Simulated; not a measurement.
# NH2O (doublet): PBE, revPBE, r2SCAN over a scan of the distance N1–O2, cc-pVDZ

How well do these functionals follow the top wave-function level for NH2O (doublet) over a scan of the distance N1–O2?

The runs use an electronic-structure code, Gaussian basis; cc-pVDZ, all electrons in the functionals.

To be run: PBE, revPBE, r2SCAN, at 1.075 Å; 1.205 Å; 1.354 Å; 1.503 Å; 1.670 Å; 1.869 Å; 2.208 Å; 2.482 Å; 2.903 Å; 3.671 Å; 4.693 Å.

32 further runs of the same task are left out: 3 for a known fault of the program, 1 for a mislabelled method, 22 that didn't finish, 6 set aside as unsound or not needed.

**1. The geometry**

The geometry derives from a PBE0/def2-TZVP stationary point (not a proven minimum). One bond is set to the value named and the two fragments are kept rigid.

4 atoms, charge 0, spin multiplicity 2.

Atoms are counted from 1 here; the program's logs count them from 0.

Bond lengths: N1–O2 1.354 Å, N1–H3 1.026 Å, O2–H4 0.964 Å. Angles: O2–N1–H3 101.2°, N1–O2–H4 104.4°.

Coordinates:

```xyz
4

N     0.00000   -0.17611    0.69827
O     0.00000    0.15078   -0.61522
H     0.00000    0.75212    1.13526
H     0.00000   -0.69812   -1.07306
```

No dispersion term is added.

The geometry shown and the zero of energy belong to the point 1.354 Å. The yardstick, UCCSDT(Q), and other wave-function levels (R restricted, U unrestricted, valence and pair active spaces) come from earlier runs.

**2. PBE, 1.075 Å**

File in.yaml:

```yaml
crystal:
  periodic: [false, false, false]
  atoms:
    - {symbol: N, position_ang: [0.000000, -0.140384, 0.554704]}
    - {symbol: O, position_ang: [0.000000, 0.119234, -0.488475]}
    - {symbol: H, position_ang: [0.000000, 0.787851, 0.991692]}
    - {symbol: H, position_ang: [0.000000, -0.729664, -0.946310]}
basis:
  gaussian: {orbitals: cc-pVDZ}
magnetization: {spin_polarized: true, initial_magnetization: 1}
hamiltonian: {xc: {name: PBE}}
output: {orbitals: {seedname: orbitals}}
```

Run with:

```bash
> dft run in.yaml --threads 1 --pin off --events-out ev --progress --plain --max-ram 2393MiB
```

Log, cut to the lines that bear on the results:

```text
Functional definition: PBE
  name "PBE"
  cite "Perdew, Burke & Ernzerhof, Phys. Rev. Lett. 77, 3865 (1996) doi:10.1103/PhysRevLett.77.3865"
  parent pbe
[...]
449 factors; their error is unknown
[...]
mean field -3559.61426096 eV, -130.8134112970 hartree, gradient 2.6e-5 eV, S^2 0.751528; 0 other end points of the search recorded, 0 dependent functions left out
reference -3559.61427934 eV, -130.8134119723 hartree; 9, 8 occupied and 29, 30 virtual orbitals, 449 factors
Total energy: -3559.61427934 eV, -130.8134119723 hartree
```

Run time: 0.37 s. Hardware: 1 thread of Intel Xeon 6975P-C, shared host.

From the report: ⟨S²⟩ of the determinant 0.752 (pure doublet: 0.75).

**3. PBE, 1.205 Å**

File in.yaml:

```yaml
crystal:
  periodic: [false, false, false]
  atoms:
    - {symbol: N, position_ang: [0.000000, -0.157059, 0.621705]}
    - {symbol: O, position_ang: [0.000000, 0.133955, -0.547626]}
    - {symbol: H, position_ang: [0.000000, 0.771176, 1.058693]}
    - {symbol: H, position_ang: [0.000000, -0.714943, -1.005461]}
basis:
  gaussian: {orbitals: cc-pVDZ}
magnetization: {spin_polarized: true, initial_magnetization: 1}
hamiltonian: {xc: {name: PBE}}
output: {orbitals: {seedname: orbitals}}
```

Launched as before.

Log, cut to the lines that bear on the results:

```text
Functional definition: PBE
  name "PBE"
  cite "Perdew, Burke & Ernzerhof, Phys. Rev. Lett. 77, 3865 (1996) doi:10.1103/PhysRevLett.77.3865"
  parent pbe
[...]
449 factors; their error is unknown
[...]
mean field -3562.26562226 eV, -130.9108470276 hartree, gradient 4.8e-5 eV, S^2 0.751711; 0 other end points of the search recorded, 0 dependent functions left out
reference -3562.26563990 eV, -130.9108476761 hartree; 9, 8 occupied and 29, 30 virtual orbitals, 449 factors
Total energy: -3562.26563990 eV, -130.9108476761 hartree
```

Run time: 0.39 s. Hardware: 1 thread of Intel Xeon 6975P-C, shared host.

From the report: ⟨S²⟩ of the determinant 0.752 (pure doublet: 0.75).

**4. PBE, 1.354 Å**

File in.yaml:

```yaml
crystal:
  periodic: [false, false, false]
  atoms:
    - {symbol: N, position_ang: [0.000000, -0.176115, 0.698274]}
    - {symbol: O, position_ang: [0.000000, 0.150778, -0.615224]}
    - {symbol: H, position_ang: [0.000000, 0.752120, 1.135262]}
    - {symbol: H, position_ang: [0.000000, -0.698120, -1.073059]}
basis:
  gaussian: {orbitals: cc-pVDZ}
magnetization: {spin_polarized: true, initial_magnetization: 1}
hamiltonian: {xc: {name: PBE}}
output: {orbitals: {seedname: orbitals}}
```

Same command.

Log, cut to the lines that bear on the results:

```text
Functional definition: PBE
  name "PBE"
  cite "Perdew, Burke & Ernzerhof, Phys. Rev. Lett. 77, 3865 (1996) doi:10.1103/PhysRevLett.77.3865"
  parent pbe
[...]
449 factors; their error is unknown
[...]
mean field -3563.05848561 eV, -130.9399842184 hartree, gradient 4.8e-5 eV, S^2 0.751876; 0 other end points of the search recorded, 0 dependent functions left out
reference -3563.05850295 eV, -130.9399848556 hartree; 9, 8 occupied and 29, 30 virtual orbitals, 449 factors
Total energy: -3563.05850295 eV, -130.9399848556 hartree
```

It took 0.36 s on 1 thread of Intel Xeon 6975P-C, shared host.

From the report: ⟨S²⟩ of the determinant 0.752 (pure doublet: 0.75).

**5. PBE, 1.503 Å**

File in.yaml:

```yaml
crystal:
  periodic: [false, false, false]
  atoms:
    - {symbol: N, position_ang: [0.000000, -0.195283, 0.775292]}
    - {symbol: O, position_ang: [0.000000, 0.167700, -0.683218]}
    - {symbol: H, position_ang: [0.000000, 0.732952, 1.212280]}
    - {symbol: H, position_ang: [0.000000, -0.681198, -1.141053]}
basis:
  gaussian: {orbitals: cc-pVDZ}
magnetization: {spin_polarized: true, initial_magnetization: 1}
hamiltonian: {xc: {name: PBE}}
output: {orbitals: {seedname: orbitals}}
```

Same command.

Log, cut to the lines that bear on the results:

```text
Functional definition: PBE
  name "PBE"
  cite "Perdew, Burke & Ernzerhof, Phys. Rev. Lett. 77, 3865 (1996) doi:10.1103/PhysRevLett.77.3865"
  parent pbe
[...]
449 factors; their error is unknown
[...]
mean field -3562.83668913 eV, -130.9318333482 hartree, gradient 6.0e-5 eV, S^2 0.752097; 0 other end points of the search recorded, 0 dependent functions left out
reference -3562.83670641 eV, -130.9318339830 hartree; 9, 8 occupied and 29, 30 virtual orbitals, 449 factors
Total energy: -3562.83670641 eV, -130.9318339830 hartree
```

Wall time 0.36 s (1 thread of Intel Xeon 6975P-C, shared host).

From the report: ⟨S²⟩ of the determinant 0.752 (pure doublet: 0.75).

From 1.354 Å: +5.1 kcal/mol.

**6. PBE, 1.670 Å**

File in.yaml:

```yaml
crystal:
  periodic: [false, false, false]
  atoms:
    - {symbol: N, position_ang: [0.000000, -0.216703, 0.861363]}
    - {symbol: O, position_ang: [0.000000, 0.186611, -0.759204]}
    - {symbol: H, position_ang: [0.000000, 0.711532, 1.298351]}
    - {symbol: H, position_ang: [0.000000, -0.662287, -1.217039]}
basis:
  gaussian: {orbitals: cc-pVDZ}
magnetization: {spin_polarized: true, initial_magnetization: 1}
hamiltonian: {xc: {name: PBE}}
output: {orbitals: {seedname: orbitals}}
```

Launched as before.

Log, cut to the lines that bear on the results:

```text
Functional definition: PBE
  name "PBE"
  cite "Perdew, Burke & Ernzerhof, Phys. Rev. Lett. 77, 3865 (1996) doi:10.1103/PhysRevLett.77.3865"
  parent pbe
[...]
449 factors; their error is unknown
[...]
mean field -3562.15330487 eV, -130.9067194396 hartree, gradient 1.7e-5 eV, S^2 0.752988; 0 other end points of the search recorded, 0 dependent functions left out
reference -3562.15332227 eV, -130.9067200792 hartree; 9, 8 occupied and 29, 30 virtual orbitals, 449 factors
Total energy: -3562.15332227 eV, -130.9067200792 hartree
```

Wall time 0.36 s (1 thread of Intel Xeon 6975P-C, shared host).

From the report: ⟨S²⟩ of the determinant 0.753 (pure doublet: 0.75).

From 1.354 Å: +20.9 kcal/mol.

**7. PBE, 1.869 Å**

File in.yaml:

```yaml
crystal:
  periodic: [false, false, false]
  atoms:
    - {symbol: N, position_ang: [0.000000, -0.242228, 0.963926]}
    - {symbol: O, position_ang: [0.000000, 0.209145, -0.849750]}
    - {symbol: H, position_ang: [0.000000, 0.686007, 1.400914]}
    - {symbol: H, position_ang: [0.000000, -0.639753, -1.307585]}
basis:
  gaussian: {orbitals: cc-pVDZ}
magnetization: {spin_polarized: true, initial_magnetization: 1}
hamiltonian: {xc: {name: PBE}}
output: {orbitals: {seedname: orbitals}}
```

The command is unchanged.

Log, cut to the lines that bear on the results:

```text
Functional definition: PBE
  name "PBE"
  cite "Perdew, Burke & Ernzerhof, Phys. Rev. Lett. 77, 3865 (1996) doi:10.1103/PhysRevLett.77.3865"
  parent pbe
[...]
449 factors; their error is unknown
[...]
mean field -3561.21343161 eV, -130.8721797345 hartree, gradient 3.3e-5 eV, S^2 0.761707; 0 other end points of the search recorded, 0 dependent functions left out
reference -3561.21344927 eV, -130.8721803836 hartree; 9, 8 occupied and 29, 30 virtual orbitals, 449 factors
Total energy: -3561.21344927 eV, -130.8721803836 hartree
```

Wall time 0.39 s (1 thread of Intel Xeon 6975P-C, shared host).

From the report: ⟨S²⟩ of the determinant 0.762 (pure doublet: 0.75).

From 1.354 Å: +42.5 kcal/mol.

**8. PBE, 2.208 Å**

File in.yaml:

```yaml
crystal:
  periodic: [false, false, false]
  atoms:
    - {symbol: N, position_ang: [0.000000, -0.285711, 1.138645]}
    - {symbol: O, position_ang: [0.000000, 0.247533, -1.003997]}
    - {symbol: H, position_ang: [0.000000, 0.642524, 1.575633]}
    - {symbol: H, position_ang: [0.000000, -0.601365, -1.461832]}
basis:
  gaussian: {orbitals: cc-pVDZ}
magnetization: {spin_polarized: true, initial_magnetization: 1}
hamiltonian: {xc: {name: PBE}}
output: {orbitals: {seedname: orbitals}}
```

Launched as before.

Log, cut to the lines that bear on the results:

```text
Functional definition: PBE
  name "PBE"
  cite "Perdew, Burke & Ernzerhof, Phys. Rev. Lett. 77, 3865 (1996) doi:10.1103/PhysRevLett.77.3865"
  parent pbe
[...]
449 factors; their error is unknown
[...]
mean field -3559.98369992 eV, -130.8269879283 hartree, gradient 1.8e-5 eV, S^2 1.162963; 5 other end points of the search recorded, 0 dependent functions left out
reference -3559.98371825 eV, -130.8269886022 hartree; 9, 8 occupied and 29, 30 virtual orbitals, 449 factors
Total energy: -3559.98371825 eV, -130.8269886022 hartree
```

Run time: 1.1 s. Hardware: 1 thread of Intel Xeon 6975P-C, shared host.

From the report: ⟨S²⟩ of the determinant 1.163 (pure doublet: 0.75).

From 1.354 Å: +70.9 kcal/mol.

**9. PBE, 2.482 Å**

File in.yaml:

```yaml
crystal:
  periodic: [false, false, false]
  atoms:
    - {symbol: N, position_ang: [0.000000, -0.320856, 1.279862]}
    - {symbol: O, position_ang: [0.000000, 0.278560, -1.128669]}
    - {symbol: H, position_ang: [0.000000, 0.607379, 1.716850]}
    - {symbol: H, position_ang: [0.000000, -0.570338, -1.586504]}
basis:
  gaussian: {orbitals: cc-pVDZ}
magnetization: {spin_polarized: true, initial_magnetization: 1}
hamiltonian: {xc: {name: PBE}}
output: {orbitals: {seedname: orbitals}}
```

Launched as before.

Log, cut to the lines that bear on the results:

```text
Functional definition: PBE
  name "PBE"
  cite "Perdew, Burke & Ernzerhof, Phys. Rev. Lett. 77, 3865 (1996) doi:10.1103/PhysRevLett.77.3865"
  parent pbe
[...]
449 factors; their error is unknown
[...]
mean field -3559.54477260 eV, -130.8108576468 hartree, gradient 2.7e-6 eV, S^2 1.488133; 10 other end points of the search recorded, 0 dependent functions left out
reference -3559.54479162 eV, -130.8108583460 hartree; 9, 8 occupied and 29, 30 virtual orbitals, 449 factors
Total energy: -3559.54479162 eV, -130.8108583460 hartree
```

Run time: 2 s. Hardware: 1 thread of Intel Xeon 6975P-C, shared host.

From the report: ⟨S²⟩ of the determinant 1.488 (pure doublet: 0.75). The determinant is far from a pure spin state, so its energy mixes those of several spin states (harmless only where they are near-degenerate, as at dissociation).

From 1.354 Å: +81.0 kcal/mol.

**10. PBE, 2.903 Å**

File in.yaml:

```yaml
crystal:
  periodic: [false, false, false]
  atoms:
    - {symbol: N, position_ang: [0.000000, -0.374856, 1.496843]}
    - {symbol: O, position_ang: [0.000000, 0.326234, -1.320227]}
    - {symbol: H, position_ang: [0.000000, 0.553379, 1.933831]}
    - {symbol: H, position_ang: [0.000000, -0.522664, -1.778062]}
basis:
  gaussian: {orbitals: cc-pVDZ}
magnetization: {spin_polarized: true, initial_magnetization: 1}
hamiltonian: {xc: {name: PBE}}
output: {orbitals: {seedname: orbitals}}
```

Launched as before.

Log, cut to the lines that bear on the results:

```text
Functional definition: PBE
  name "PBE"
  cite "Perdew, Burke & Ernzerhof, Phys. Rev. Lett. 77, 3865 (1996) doi:10.1103/PhysRevLett.77.3865"
  parent pbe
[...]
449 factors; their error is unknown
[...]
mean field -3559.26705637 eV, -130.8006517639 hartree, gradient 4.9e-7 eV, S^2 1.673909; 11 other end points of the search recorded, 0 dependent functions left out
reference -3559.26707602 eV, -130.8006524857 hartree; 9, 8 occupied and 29, 30 virtual orbitals, 449 factors
Total energy: -3559.26707602 eV, -130.8006524857 hartree
```

Wall time 2.9 s (1 thread of Intel Xeon 6975P-C, shared host).

From the report: ⟨S²⟩ of the determinant 1.674 (pure doublet: 0.75). The determinant is far from a pure spin state, so its energy mixes those of several spin states (harmless only where they are near-degenerate, as at dissociation).

From 1.354 Å: +87.4 kcal/mol.

**11. PBE, 3.671 Å**

File in.yaml:

```yaml
crystal:
  periodic: [false, false, false]
  atoms:
    - {symbol: N, position_ang: [0.000000, -0.473365, 1.892665]}
    - {symbol: O, position_ang: [0.000000, 0.413201, -1.669672]}
    - {symbol: H, position_ang: [0.000000, 0.454870, 2.329653]}
    - {symbol: H, position_ang: [0.000000, -0.435697, -2.127507]}
basis:
  gaussian: {orbitals: cc-pVDZ}
magnetization: {spin_polarized: true, initial_magnetization: 1}
hamiltonian: {xc: {name: PBE}}
output: {orbitals: {seedname: orbitals}}
```

Launched as before.

Log, cut to the lines that bear on the results:

```text
Functional definition: PBE
  name "PBE"
  cite "Perdew, Burke & Ernzerhof, Phys. Rev. Lett. 77, 3865 (1996) doi:10.1103/PhysRevLett.77.3865"
  parent pbe
[...]
449 factors; their error is unknown
[...]
mean field -3559.11822199 eV, -130.7951822013 hartree, gradient 6.3e-6 eV, S^2 1.748165; 7 other end points of the search recorded, 0 dependent functions left out
reference -3559.11824334 eV, -130.7951829856 hartree; 9, 8 occupied and 29, 30 virtual orbitals, 449 factors
Total energy: -3559.11824334 eV, -130.7951829856 hartree
```

Run time: 2.8 s. Hardware: 1 thread of Intel Xeon 6975P-C, shared host.

From the report: ⟨S²⟩ of the determinant 1.748 (pure doublet: 0.75). The determinant is far from a pure spin state, so its energy mixes those of several spin states (harmless only where they are near-degenerate, as at dissociation).

From 1.354 Å: +90.9 kcal/mol.

**12. PBE, 4.693 Å**

File in.yaml:

```yaml
crystal:
  periodic: [false, false, false]
  atoms:
    - {symbol: N, position_ang: [0.000000, -0.586527, 2.282254]}
    - {symbol: O, position_ang: [0.000000, 0.546858, -2.271831]}
    - {symbol: H, position_ang: [0.000000, 0.341708, 2.719242]}
    - {symbol: H, position_ang: [0.000000, -0.302040, -2.729666]}
basis:
  gaussian: {orbitals: cc-pVDZ}
magnetization: {spin_polarized: true, initial_magnetization: 1}
hamiltonian: {xc: {name: PBE}}
output: {orbitals: {seedname: orbitals}}
```

Launched as before.

Log, cut to the lines that bear on the results:

```text
Functional definition: PBE
  name "PBE"
  cite "Perdew, Burke & Ernzerhof, Phys. Rev. Lett. 77, 3865 (1996) doi:10.1103/PhysRevLett.77.3865"
  parent pbe
[...]
449 factors; their error is unknown
[...]
mean field -3559.08908711 eV, -130.7941115141 hartree, gradient 5.6e-6 eV, S^2 1.755581; 7 other end points of the search recorded, 0 dependent functions left out
reference -3559.08911029 eV, -130.7941123658 hartree; 9, 8 occupied and 29, 30 virtual orbitals, 449 factors
Total energy: -3559.08911029 eV, -130.7941123658 hartree
```

It took 3.1 s on 1 thread of Intel Xeon 6975P-C, shared host.

From the report: ⟨S²⟩ of the determinant 1.756 (pure doublet: 0.75). The determinant is far from a pure spin state, so its energy mixes those of several spin states (harmless only where they are near-degenerate, as at dissociation).

From 1.354 Å: +91.5 kcal/mol.

**13. revPBE, 1.075 Å**

File in.yaml:

```yaml
crystal:
  periodic: [false, false, false]
  atoms:
    - {symbol: N, position_ang: [0.000000, -0.140384, 0.554704]}
    - {symbol: O, position_ang: [0.000000, 0.119234, -0.488475]}
    - {symbol: H, position_ang: [0.000000, 0.787851, 0.991692]}
    - {symbol: H, position_ang: [0.000000, -0.729664, -0.946310]}
basis:
  gaussian: {orbitals: cc-pVDZ}
magnetization: {spin_polarized: true, initial_magnetization: 1}
hamiltonian: {xc: {name: revPBE}}
```

Launched as before.

Log, cut to the lines that bear on the results:

```text
Functional definition: revPBE
  name "revPBE"
  cite "Zhang & Yang, Phys. Rev. Lett. 80, 890 (1998) doi:10.1103/PhysRevLett.80.890"
  cite "Perdew, Burke & Ernzerhof, Phys. Rev. Lett. 77, 3865 (1996) doi:10.1103/PhysRevLett.77.3865"
[...]
449 factors; their error is unknown
[...]
mean field -3562.44787577 eV, -130.9175447206 hartree, gradient 3.0e-5 eV, S^2 0.751631; 0 other end points of the search recorded, 0 dependent functions left out
reference -3562.44789861 eV, -130.9175455601 hartree; 9, 8 occupied and 29, 30 virtual orbitals, 449 factors
Total energy: -3562.44789861 eV, -130.9175455601 hartree
```

It took 0.36 s on 1 thread of Intel Xeon 6975P-C, shared host.

From the report: ⟨S²⟩ of the determinant 0.752 (pure doublet: 0.75).

**14. revPBE, 1.205 Å**

File in.yaml:

```yaml
crystal:
  periodic: [false, false, false]
  atoms:
    - {symbol: N, position_ang: [0.000000, -0.157059, 0.621705]}
    - {symbol: O, position_ang: [0.000000, 0.133955, -0.547626]}
    - {symbol: H, position_ang: [0.000000, 0.771176, 1.058693]}
    - {symbol: H, position_ang: [0.000000, -0.714943, -1.005461]}
basis:
  gaussian: {orbitals: cc-pVDZ}
magnetization: {spin_polarized: true, initial_magnetization: 1}
hamiltonian: {xc: {name: revPBE}}
```

The command is unchanged.

Log, cut to the lines that bear on the results:

```text
Functional definition: revPBE
  name "revPBE"
  cite "Zhang & Yang, Phys. Rev. Lett. 80, 890 (1998) doi:10.1103/PhysRevLett.80.890"
  cite "Perdew, Burke & Ernzerhof, Phys. Rev. Lett. 77, 3865 (1996) doi:10.1103/PhysRevLett.77.3865"
[...]
449 factors; their error is unknown
[...]
mean field -3565.14125227 eV, -131.0165244813 hartree, gradient 2.3e-5 eV, S^2 0.751831; 0 other end points of the search recorded, 0 dependent functions left out
reference -3565.14127421 eV, -131.0165252875 hartree; 9, 8 occupied and 29, 30 virtual orbitals, 449 factors
Total energy: -3565.14127421 eV, -131.0165252875 hartree
```

Run time: 0.36 s. Hardware: 1 thread of Intel Xeon 6975P-C, shared host.

From the report: ⟨S²⟩ of the determinant 0.752 (pure doublet: 0.75).

**15. revPBE, 1.354 Å**

File in.yaml:

```yaml
crystal:
  periodic: [false, false, false]
  atoms:
    - {symbol: N, position_ang: [0.000000, -0.176115, 0.698274]}
    - {symbol: O, position_ang: [0.000000, 0.150778, -0.615224]}
    - {symbol: H, position_ang: [0.000000, 0.752120, 1.135262]}
    - {symbol: H, position_ang: [0.000000, -0.698120, -1.073059]}
basis:
  gaussian: {orbitals: cc-pVDZ}
magnetization: {spin_polarized: true, initial_magnetization: 1}
hamiltonian: {xc: {name: revPBE}}
```

Same command.

Log, cut to the lines that bear on the results:

```text
Functional definition: revPBE
  name "revPBE"
  cite "Zhang & Yang, Phys. Rev. Lett. 80, 890 (1998) doi:10.1103/PhysRevLett.80.890"
  cite "Perdew, Burke & Ernzerhof, Phys. Rev. Lett. 77, 3865 (1996) doi:10.1103/PhysRevLett.77.3865"
[...]
449 factors; their error is unknown
[...]
mean field -3565.97596414 eV, -131.0471995768 hartree, gradient 4.2e-6 eV, S^2 0.752011; 0 other end points of the search recorded, 0 dependent functions left out
reference -3565.97598571 eV, -131.0472003695 hartree; 9, 8 occupied and 29, 30 virtual orbitals, 449 factors
Total energy: -3565.97598571 eV, -131.0472003695 hartree
```

Wall time 0.51 s (1 thread of Intel Xeon 6975P-C, shared host).

From the report: ⟨S²⟩ of the determinant 0.752 (pure doublet: 0.75).

**16. revPBE, 1.503 Å**

File in.yaml:

```yaml
crystal:
  periodic: [false, false, false]
  atoms:
    - {symbol: N, position_ang: [0.000000, -0.195283, 0.775292]}
    - {symbol: O, position_ang: [0.000000, 0.167700, -0.683218]}
    - {symbol: H, position_ang: [0.000000, 0.732952, 1.212280]}
    - {symbol: H, position_ang: [0.000000, -0.681198, -1.141053]}
basis:
  gaussian: {orbitals: cc-pVDZ}
magnetization: {spin_polarized: true, initial_magnetization: 1}
hamiltonian: {xc: {name: revPBE}}
```

Same command.

Log, cut to the lines that bear on the results:

```text
Functional definition: revPBE
  name "revPBE"
  cite "Zhang & Yang, Phys. Rev. Lett. 80, 890 (1998) doi:10.1103/PhysRevLett.80.890"
  cite "Perdew, Burke & Ernzerhof, Phys. Rev. Lett. 77, 3865 (1996) doi:10.1103/PhysRevLett.77.3865"
[...]
449 factors; their error is unknown
[...]
mean field -3565.79084947 eV, -131.0403967382 hartree, gradient 6.4e-5 eV, S^2 0.752251; 0 other end points of the search recorded, 0 dependent functions left out
reference -3565.79087097 eV, -131.0403975282 hartree; 9, 8 occupied and 29, 30 virtual orbitals, 449 factors
Total energy: -3565.79087097 eV, -131.0403975282 hartree
```

Run time: 0.36 s. Hardware: 1 thread of Intel Xeon 6975P-C, shared host.

From the report: ⟨S²⟩ of the determinant 0.752 (pure doublet: 0.75).

From 1.354 Å: +4.3 kcal/mol.

**17. revPBE, 1.670 Å**

File in.yaml:

```yaml
crystal:
  periodic: [false, false, false]
  atoms:
    - {symbol: N, position_ang: [0.000000, -0.216703, 0.861363]}
    - {symbol: O, position_ang: [0.000000, 0.186611, -0.759204]}
    - {symbol: H, position_ang: [0.000000, 0.711532, 1.298351]}
    - {symbol: H, position_ang: [0.000000, -0.662287, -1.217039]}
basis:
  gaussian: {orbitals: cc-pVDZ}
magnetization: {spin_polarized: true, initial_magnetization: 1}
hamiltonian: {xc: {name: revPBE}}
```

Same command.

Log, cut to the lines that bear on the results:

```text
Functional definition: revPBE
  name "revPBE"
  cite "Zhang & Yang, Phys. Rev. Lett. 80, 890 (1998) doi:10.1103/PhysRevLett.80.890"
  cite "Perdew, Burke & Ernzerhof, Phys. Rev. Lett. 77, 3865 (1996) doi:10.1103/PhysRevLett.77.3865"
[...]
449 factors; their error is unknown
[...]
mean field -3565.14387405 eV, -131.0166208299 hartree, gradient 4.7e-5 eV, S^2 0.753232; 0 other end points of the search recorded, 0 dependent functions left out
reference -3565.14389570 eV, -131.0166216258 hartree; 9, 8 occupied and 29, 30 virtual orbitals, 449 factors
Total energy: -3565.14389570 eV, -131.0166216258 hartree
```

Run time: 0.45 s. Hardware: 1 thread of Intel Xeon 6975P-C, shared host.

From the report: ⟨S²⟩ of the determinant 0.753 (pure doublet: 0.75).

From 1.354 Å: +19.2 kcal/mol.

[end of part 1 of 3]
